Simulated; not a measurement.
A calculation on wurtzite CdS returned lattice constant a 4.169 Å, lattice parameter c 6.775 Å, equilibrium volume per atom 25.50 Å³/atom.

For reference: lattice constant a 4.136 Å (measured, temperature not stated, no zero-point or thermal correction; as tabulated in Biswas et al. (2022), arXiv:2106.08875); lattice parameter c 6.714 Å (measured, temperature not stated, no zero-point or thermal correction; as tabulated in Biswas et al. (2022), arXiv:2106.08875).

Which level of theory produced these numbers?
A) LDA
B) PBEsol
C) HSE06
D) PBE-D3(BJ)

C, HSE06

The others give: PBE-D3(BJ) 4.143 Å, 6.748 Å, 25.08 Å³/atom; LDA 4.074 Å, 6.639 Å, 23.85 Å³/atom; PBEsol 4.124 Å, 6.709 Å, 24.71 Å³/atom.

Unless a cell is named, each level is at its own relaxed cell (HSE06 25.50, LDA 23.85, PBE-D3(BJ) 25.08, PBEsol 24.71 Å³/atom).

The program's density-functional and Hartree–Fock values are scalar-relativistic unless marked +SOC, with PAW data made under PBE.
